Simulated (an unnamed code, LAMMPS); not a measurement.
# fcc Sr, bulk modulus B0

Reference value: 12.5 GPa (measured, corrected for temperature and zero-point phonon effects, sources range from 12.0 to 12.5; as tabulated in Levämäki et al. (2014), arXiv:1402.3671).

```json
[
 {"level (code)": "Lennard-Jones uff-vdw (LAMMPS)", "value (GPa)": "3.5", "cell (Å³/atom)": "31.36"},
 {"level (code)": "LDA (unnamed code)", "value (GPa)": "(withheld)", "cell (Å³/atom)": "48.59"},
 {"level (code)": "BLYP (unnamed code)", "value (GPa)": "(withheld)", "cell (Å³/atom)": "56.14"},
 {"level (code)": "PBE (unnamed code)", "value (GPa)": "11.6", "cell (Å³/atom)": "54.81"},
 {"level (code)": "PBEsol (unnamed code)", "value (GPa)": "12.4", "cell (Å³/atom)": "51.93"},
 {"level (code)": "RPBE (unnamed code)", "value (GPa)": "10.7", "cell (Å³/atom)": "58.33"},
 {"level (code)": "PBE-D3(BJ) (unnamed code)", "value (GPa)": "12.4", "cell (Å³/atom)": "52.18"},
 {"level (code)": "r²SCAN (unnamed code)", "value (GPa)": "11.7", "cell (Å³/atom)": "56.78"}
]
```

**Question.** Fill in the missing entries.

**Answer.** 
- LDA (unnamed code), value (GPa): 14.0
- BLYP (unnamed code), value (GPa): 10.5

Errors against the reference: Lennard-Jones uff-vdw -72 %, LDA +12.0 %, BLYP -16.0 %, PBE -7.2 %, PBEsol -0.8 %, RPBE -14.4 %, PBE-D3(BJ) -0.8 %, r²SCAN -6.4 %.

Leaving aside Lennard-Jones uff-vdw, which can be fitted to such values or carry a doubt: Nearest, and too close to rank with a margin of 4.1 % (twice that across the reference) picked here for doubts on the reference and the settings: PBEsol (-0.8 %), PBE-D3(BJ) (-0.8 %). BLYP (-16.0 %) lies farthest from it. Within 15 %: LDA, PBE, PBEsol, RPBE, PBE-D3(BJ), r²SCAN. Of the first-principles levels, DFT without exact exchange (LDA, PBE, PBEsol, RPBE, PBE-D3(BJ), r²SCAN) would do here.

Lennard-Jones uff-vdw: this is a force field's van der Waals term alone, without bonds or charges. Each level is taken at its own relaxed cell. Cutoffs differ between the levels. The unnamed code's density-functional and Hartree–Fock values are scalar-relativistic unless marked +SOC, with PAW data made under PBE.

Differences are worked out from the printed values.
